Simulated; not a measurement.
# SiNH2 (quartet): PBE, BLYP, r2SCAN, B97M-V, PBE0, B3LYP, wB97M-V, B2PLYP over vertical spin and charge gaps, def2-QZVPP

Aim: run SiNH2 (quartet) with these functionals over vertical spin and charge gaps, and hold them against the top wave-function level at the same points.

Program: an electronic-structure code, Gaussian basis. Level of theory: def2-QZVPP, all electrons in the functionals, frozen cores in the correlation of double hybrids and RPA. These are calculated values, not measurements.

Plan: PBE, BLYP, r2SCAN, B97M-V, PBE0, B3LYP, wB97M-V, B2PLYP, at charge 0, quartet; charge 0, doublet; charge 0, sextet; charge 1, triplet; charge 1, quintet (not every functional at every point).

### Step 1. What is computed

The geometry is a PBE0/def2-TZVP stationary point (not a proven minimum).

4 atoms, charge 0, spin multiplicity 4.

Atoms are counted from 1 here; the program's logs count them from 0.

Bond lengths: Si1–N2 1.803 Å, Si1–H3 1.495 Å, N2–H4 1.024 Å. Angles: N2–Si1–H3 111.4°, Si1–N2–H4 113.2°.

Geometry (Å):

```
Si    0.0095   -0.1038    0.6022
N    -0.0872    0.1443   -1.1807
H     0.2656    1.1829    1.3191
H     0.6831   -0.2976   -1.6914
```

No dispersion term is added; B97M-V, wB97M-V hold VV10 nonlocal correlation. B3LYP takes the VWN-RPA correlation.

The geometry shown and the zero of energy belong to the point charge 0, quartet. The yardstick, UCCSD(T), and other wave-function levels (R restricted, U unrestricted, valence and pair active spaces) come from earlier runs.

### Step 2. PBE, charge 0, quartet

Contents of in.yaml:

```yaml
crystal:
  periodic: [false, false, false]
  atoms:
    - {symbol: Si, position_ang: [0.009460, -0.103752, 0.602203]}
    - {symbol: N, position_ang: [-0.087242, 0.144329, -1.180713]}
    - {symbol: H, position_ang: [0.265634, 1.182906, 1.319057]}
    - {symbol: H, position_ang: [0.683123, -0.297565, -1.691380]}
basis:
  gaussian: {orbitals: "def2-QZVPP.json"}
magnetization: {spin_polarized: true, initial_magnetization: 3}
hamiltonian: {xc: {name: PBE}}
output: {orbitals: {seedname: orbitals}}
```

The run is started by

```console
dft run in.yaml --threads 2 --pin off --events-out ev --progress --plain --max-ram 24576MiB --backend cuda --devices 0, --max-vram 18GiB
```

The log of the run, shortened:

```text
Functional definition: PBE
  name "PBE"
  cite "Perdew, Burke & Ernzerhof, Phys. Rev. Lett. 77, 3865 (1996) doi:10.1103/PhysRevLett.77.3865"
  parent pbe
[...]
656 factors; their error is unknown
[...]
mean field -9390.78977820 eV, -345.1051590429 hartree, gradient 7.0e-6 eV, S^2 3.754750; 3 other end points of the search recorded, 0 dependent functions left out
reference -9390.78981958 eV, -345.1051605637 hartree; 13, 10 occupied and 174, 177 virtual orbitals, 656 factors
Total energy: -9390.78981958 eV, -345.1051605637 hartree
```

It took 4.1 s on 1 × H100 (card shared with other runs) with 2 threads of AMD EPYC 7R13, shared host; peak host memory 0.78 GiB.

From the report: ⟨S²⟩ of the determinant 3.755 (pure quartet: 3.75).

### Step 3. PBE, charge 0, doublet

in.yaml, as its differences from that of step 2:

```diff
@@ -9,3 +9,3 @@
   gaussian: {orbitals: "def2-QZVPP.json"}
-magnetization: {spin_polarized: true, initial_magnetization: 3}
+magnetization: {spin_polarized: true, initial_magnetization: 1}
 hamiltonian: {xc: {name: PBE}}
```

Launched as before.

The log of the run, shortened:

```text
Functional definition: PBE
  name "PBE"
  cite "Perdew, Burke & Ernzerhof, Phys. Rev. Lett. 77, 3865 (1996) doi:10.1103/PhysRevLett.77.3865"
  parent pbe
[...]
656 factors; their error is unknown
[...]
mean field -9392.84080199 eV, -345.1805327771 hartree, gradient 4.6e-5 eV, S^2 0.761785; 3 other end points of the search recorded, 0 dependent functions left out
reference -9392.84084004 eV, -345.1805341752 hartree; 12, 11 occupied and 175, 176 virtual orbitals, 656 factors
Total energy: -9392.84084004 eV, -345.1805341752 hartree
```

It took 3.9 s on 1 × H100 (card shared with other runs) with 2 threads of AMD EPYC 7R13, shared host; peak host memory 0.78 GiB.

From the report: ⟨S²⟩ of the determinant 0.762 (pure doublet: 0.75).

From charge 0, quartet: -47.3 kcal/mol.

### Step 4. PBE, charge 0, sextet

in.yaml, as its differences from that of step 3:

```diff
@@ -9,3 +9,3 @@
   gaussian: {orbitals: "def2-QZVPP.json"}
-magnetization: {spin_polarized: true, initial_magnetization: 1}
+magnetization: {spin_polarized: true, initial_magnetization: 5}
 hamiltonian: {xc: {name: PBE}}
```

Same command.

The log of the run, shortened:

```text
Functional definition: PBE
  name "PBE"
  cite "Perdew, Burke & Ernzerhof, Phys. Rev. Lett. 77, 3865 (1996) doi:10.1103/PhysRevLett.77.3865"
  parent pbe
[...]
656 factors; their error is unknown
[...]
mean field -9384.27023971 eV, -344.8655704226 hartree, gradient 2.1e-5 eV, S^2 8.753735; 1 other end points of the search recorded, 0 dependent functions left out
reference -9384.27028196 eV, -344.8655719753 hartree; 14, 9 occupied and 173, 178 virtual orbitals, 656 factors
Total energy: -9384.27028196 eV, -344.8655719753 hartree
```

Wall time 13 s (1 × H100 (card shared with other runs) with 2 threads of AMD EPYC 7R13, shared host); peak host memory 0.78 GiB.

From the report: ⟨S²⟩ of the determinant 8.754 (pure sextet: 8.75).

From charge 0, quartet: +150.3 kcal/mol.

### Step 5. PBE, charge 1, quintet

in.yaml, as its differences from that of step 4:

```diff
@@ -9,3 +9,4 @@
   gaussian: {orbitals: "def2-QZVPP.json"}
-magnetization: {spin_polarized: true, initial_magnetization: 5}
+total_charge: 1
+magnetization: {spin_polarized: true, initial_magnetization: 4}
 hamiltonian: {xc: {name: PBE}}
```

The command is unchanged.

The log of the run, shortened:

```text
Functional definition: PBE
  name "PBE"
  cite "Perdew, Burke & Ernzerhof, Phys. Rev. Lett. 77, 3865 (1996) doi:10.1103/PhysRevLett.77.3865"
  parent pbe
[...]
656 factors; their error is unknown
[...]
mean field -9379.58473252 eV, -344.6933812093 hartree, gradient 4.4e-5 eV, S^2 6.005230; 1 other end points of the search recorded, 0 dependent functions left out
reference -9379.58477808 eV, -344.6933828835 hartree; 13, 9 occupied and 174, 178 virtual orbitals, 656 factors
Total energy: -9379.58477808 eV, -344.6933828835 hartree
```

Run time: 6 s. Hardware: 1 × H100 (card shared with other runs) with 2 threads of AMD EPYC 7R13, shared host; peak host memory 0.78 GiB.

From the report: ⟨S²⟩ of the determinant 6.005 (pure quintet: 6.00).

From charge 0, quartet: +258.4 kcal/mol.

### Step 6. BLYP, charge 0, quartet

in.yaml, as its differences from that of step 5:

```diff
@@ -9,5 +9,3 @@
   gaussian: {orbitals: "def2-QZVPP.json"}
-total_charge: 1
-magnetization: {spin_polarized: true, initial_magnetization: 4}
-hamiltonian: {xc: {name: PBE}}
-output: {orbitals: {seedname: orbitals}}
+magnetization: {spin_polarized: true, initial_magnetization: 3}
+hamiltonian: {xc: {name: BLYP}}
```

Launched as before.

The log of the run, shortened:

```text
Functional definition: BLYP
  name "BLYP"
  cite "Becke, Phys. Rev. A 38, 3098 (1988) doi:10.1103/PhysRevA.38.3098"
  cite "Lee, Yang & Parr, Phys. Rev. B 37, 785 (1988) doi:10.1103/PhysRevB.37.785"
[...]
656 factors; their error is unknown
[...]
mean field -9396.29500262 eV, -345.3074723086 hartree, gradient 6.8e-5 eV, S^2 3.754738; 3 other end points of the search recorded, 0 dependent functions left out
reference -9396.29528445 eV, -345.3074826660 hartree; 13, 10 occupied and 174, 177 virtual orbitals, 656 factors
Total energy: -9396.29528445 eV, -345.3074826660 hartree
```

Wall time 8 s (1 × H100 (card shared with other runs) with 2 threads of AMD EPYC 7R13, shared host); peak host memory 0.78 GiB.

From the report: ⟨S²⟩ of the determinant 3.755 (pure quartet: 3.75).

### Step 7. BLYP, charge 0, doublet

in.yaml, as its differences from that of step 6:

```diff
@@ -9,3 +9,3 @@
   gaussian: {orbitals: "def2-QZVPP.json"}
-magnetization: {spin_polarized: true, initial_magnetization: 3}
+magnetization: {spin_polarized: true, initial_magnetization: 1}
 hamiltonian: {xc: {name: BLYP}}
```

Launched as before.

The log of the run, shortened:

```text
Functional definition: BLYP
  name "BLYP"
  cite "Becke, Phys. Rev. A 38, 3098 (1988) doi:10.1103/PhysRevA.38.3098"
  cite "Lee, Yang & Parr, Phys. Rev. B 37, 785 (1988) doi:10.1103/PhysRevB.37.785"
[...]
656 factors; their error is unknown
[...]
mean field -9398.52115451 eV, -345.3892818817 hartree, gradient 8.7e-5 eV, S^2 0.759960; 1 other end points of the search recorded, 0 dependent functions left out
reference -9398.52144091 eV, -345.3892924069 hartree; 12, 11 occupied and 175, 176 virtual orbitals, 656 factors
Total energy: -9398.52144091 eV, -345.3892924069 hartree
```

Wall time 2 s (1 × H100 (card shared with other runs) with 2 threads of AMD EPYC 7R13, shared host); peak host memory 0.79 GiB.

From the report: ⟨S²⟩ of the determinant 0.760 (pure doublet: 0.75).

From charge 0, quartet: -51.3 kcal/mol.

### Step 8. BLYP, charge 0, sextet

in.yaml, as its differences from that of step 7:

```diff
@@ -9,3 +9,3 @@
   gaussian: {orbitals: "def2-QZVPP.json"}
-magnetization: {spin_polarized: true, initial_magnetization: 1}
+magnetization: {spin_polarized: true, initial_magnetization: 5}
 hamiltonian: {xc: {name: BLYP}}
```

The command is unchanged.

The log of the run, shortened:

```text
Functional definition: BLYP
  name "BLYP"
  cite "Becke, Phys. Rev. A 38, 3098 (1988) doi:10.1103/PhysRevA.38.3098"
  cite "Lee, Yang & Parr, Phys. Rev. B 37, 785 (1988) doi:10.1103/PhysRevB.37.785"
[...]
656 factors; their error is unknown
[...]
mean field -9389.59199599 eV, -345.0611413587 hartree, gradient 1.9e-5 eV, S^2 8.753639; 1 other end points of the search recorded, 0 dependent functions left out
reference -9389.59227501 eV, -345.0611516122 hartree; 14, 9 occupied and 173, 178 virtual orbitals, 656 factors
Total energy: -9389.59227501 eV, -345.0611516122 hartree
```

Run time: 14 s. Hardware: 1 × H100 (card shared with other runs) with 2 threads of AMD EPYC 7R13, shared host; peak host memory 0.78 GiB.

From the report: ⟨S²⟩ of the determinant 8.754 (pure sextet: 8.75).

From charge 0, quartet: +154.6 kcal/mol.

### Step 9. BLYP, charge 1, quintet

in.yaml, as its differences from that of step 8:

```diff
@@ -9,3 +9,4 @@
   gaussian: {orbitals: "def2-QZVPP.json"}
-magnetization: {spin_polarized: true, initial_magnetization: 5}
+total_charge: 1
+magnetization: {spin_polarized: true, initial_magnetization: 4}
 hamiltonian: {xc: {name: BLYP}}
```

Launched as before.

The log of the run, shortened:

```text
Functional definition: BLYP
  name "BLYP"
  cite "Becke, Phys. Rev. A 38, 3098 (1988) doi:10.1103/PhysRevA.38.3098"
  cite "Lee, Yang & Parr, Phys. Rev. B 37, 785 (1988) doi:10.1103/PhysRevB.37.785"
[...]
656 factors; their error is unknown
[...]
mean field -9385.13885257 eV, -344.8974913565 hartree, gradient 7.5e-6 eV, S^2 6.005314; 1 other end points of the search recorded, 0 dependent functions left out
reference -9385.13913584 eV, -344.8975017662 hartree; 13, 9 occupied and 174, 178 virtual orbitals, 656 factors
Total energy: -9385.13913584 eV, -344.8975017662 hartree
```

It took 4.3 s on 1 × H100 (card shared with other runs) with 2 threads of AMD EPYC 7R13, shared host; peak host memory 0.78 GiB.

From the report: ⟨S²⟩ of the determinant 6.005 (pure quintet: 6.00).

From charge 0, quartet: +257.3 kcal/mol.

### Step 10. r2SCAN, charge 0, quartet

in.yaml, as its differences from that of step 9:

```diff
@@ -9,4 +9,3 @@
   gaussian: {orbitals: "def2-QZVPP.json"}
-total_charge: 1
-magnetization: {spin_polarized: true, initial_magnetization: 4}
-hamiltonian: {xc: {name: BLYP}}
+magnetization: {spin_polarized: true, initial_magnetization: 3}
+hamiltonian: {xc: {name: r2SCAN}}
```

The command is unchanged.

The log of the run, shortened:

```text
Functional definition: r2SCAN
  name "r2SCAN"
  cite "Furness, Kaplan, Ning, Perdew & Sun, J. Phys. Chem. Lett. 11, 8208 (2020) doi:10.1021/acs.jpclett.0c02405"
  cite "Furness, Kaplan, Ning, Perdew & Sun, J. Phys. Chem. Lett. 11, 9248 (2020) doi:10.1021/acs.jpclett.0c03077"
  parent r2scan
[...]
656 factors; their error is unknown
[...]
mean field -9395.23815525 eV, -345.2686338843 hartree, gradient 3.1e-5 eV, S^2 3.760167; 2 other end points of the search recorded, 0 dependent functions left out
reference -9395.23817218 eV, -345.2686345066 hartree; 13, 10 occupied and 174, 177 virtual orbitals, 656 factors
Total energy: -9395.23817218 eV, -345.2686345066 hartree
```

It took 7 s on 1 × H100 (card shared with other runs) with 2 threads of AMD EPYC 7R13, shared host; peak host memory 0.81 GiB.

From the report: ⟨S²⟩ of the determinant 3.760 (pure quartet: 3.75).

### Step 11. r2SCAN, charge 0, doublet

in.yaml, as its differences from that of step 10:

```diff
@@ -9,3 +9,3 @@
   gaussian: {orbitals: "def2-QZVPP.json"}
-magnetization: {spin_polarized: true, initial_magnetization: 3}
+magnetization: {spin_polarized: true, initial_magnetization: 1}
 hamiltonian: {xc: {name: r2SCAN}}
```

Launched as before.

The log of the run, shortened:

```text
Functional definition: r2SCAN
  name "r2SCAN"
  cite "Furness, Kaplan, Ning, Perdew & Sun, J. Phys. Chem. Lett. 11, 8208 (2020) doi:10.1021/acs.jpclett.0c02405"
  cite "Furness, Kaplan, Ning, Perdew & Sun, J. Phys. Chem. Lett. 11, 9248 (2020) doi:10.1021/acs.jpclett.0c03077"
  parent r2scan
[...]
656 factors; their error is unknown
[...]
mean field -9396.93719801 eV, -345.3310725541 hartree, gradient 1.5e-5 eV, S^2 0.794030; 2 other end points of the search recorded, 0 dependent functions left out
reference -9396.93721349 eV, -345.3310731228 hartree; 12, 11 occupied and 175, 176 virtual orbitals, 656 factors
Total energy: -9396.93721349 eV, -345.3310731228 hartree
```

It took 3.7 s on 1 × H100 (card shared with other runs) with 2 threads of AMD EPYC 7R13, shared host; peak host memory 0.81 GiB.

From the report: ⟨S²⟩ of the determinant 0.794 (pure doublet: 0.75).

From charge 0, quartet: -39.2 kcal/mol.

### Step 12. r2SCAN, charge 0, sextet

in.yaml, as its differences from that of step 11:

```diff
@@ -9,3 +9,3 @@
   gaussian: {orbitals: "def2-QZVPP.json"}
-magnetization: {spin_polarized: true, initial_magnetization: 1}
+magnetization: {spin_polarized: true, initial_magnetization: 5}
 hamiltonian: {xc: {name: r2SCAN}}
```

Launched as before.

The log of the run, shortened:

```text
Functional definition: r2SCAN
  name "r2SCAN"
  cite "Furness, Kaplan, Ning, Perdew & Sun, J. Phys. Chem. Lett. 11, 8208 (2020) doi:10.1021/acs.jpclett.0c02405"
  cite "Furness, Kaplan, Ning, Perdew & Sun, J. Phys. Chem. Lett. 11, 9248 (2020) doi:10.1021/acs.jpclett.0c03077"
  parent r2scan
[...]
656 factors; their error is unknown
[...]
mean field -9388.72721203 eV, -345.0293611342 hartree, gradient 3.3e-5 eV, S^2 8.757403; 0 other end points of the search recorded, 0 dependent functions left out
reference -9388.72722819 eV, -345.0293617281 hartree; 14, 9 occupied and 173, 178 virtual orbitals, 656 factors
Total energy: -9388.72722819 eV, -345.0293617281 hartree
```

Run time: 5 s. Hardware: 1 × H100 (card shared with other runs) with 2 threads of AMD EPYC 7R13, shared host; peak host memory 0.8 GiB.

From the report: ⟨S²⟩ of the determinant 8.757 (pure sextet: 8.75).

From charge 0, quartet: +150.1 kcal/mol.

### Step 13. r2SCAN, charge 1, quintet

in.yaml, as its differences from that of step 12:

```diff
@@ -9,3 +9,4 @@
   gaussian: {orbitals: "def2-QZVPP.json"}
-magnetization: {spin_polarized: true, initial_magnetization: 5}
+total_charge: 1
+magnetization: {spin_polarized: true, initial_magnetization: 4}
 hamiltonian: {xc: {name: r2SCAN}}
```

The command is unchanged.

The log of the run, shortened:

```text
Functional definition: r2SCAN
  name "r2SCAN"
  cite "Furness, Kaplan, Ning, Perdew & Sun, J. Phys. Chem. Lett. 11, 8208 (2020) doi:10.1021/acs.jpclett.0c02405"
  cite "Furness, Kaplan, Ning, Perdew & Sun, J. Phys. Chem. Lett. 11, 9248 (2020) doi:10.1021/acs.jpclett.0c03077"
  parent r2scan
[...]
656 factors; their error is unknown
[...]
mean field -9384.13381629 eV, -344.8605569543 hartree, gradient 8.1e-5 eV, S^2 6.010209; 0 other end points of the search recorded, 0 dependent functions left out
reference -9384.13383309 eV, -344.8605575717 hartree; 13, 9 occupied and 174, 178 virtual orbitals, 656 factors
Total energy: -9384.13383309 eV, -344.8605575717 hartree
```

It took 6.5 s on 1 × H100 (card shared with other runs) with 2 threads of AMD EPYC 7R13, shared host; peak host memory 0.81 GiB.

From the report: ⟨S²⟩ of the determinant 6.010 (pure quintet: 6.00).

From charge 0, quartet: +256.1 kcal/mol.

(Part 1 of 3 ends here.)
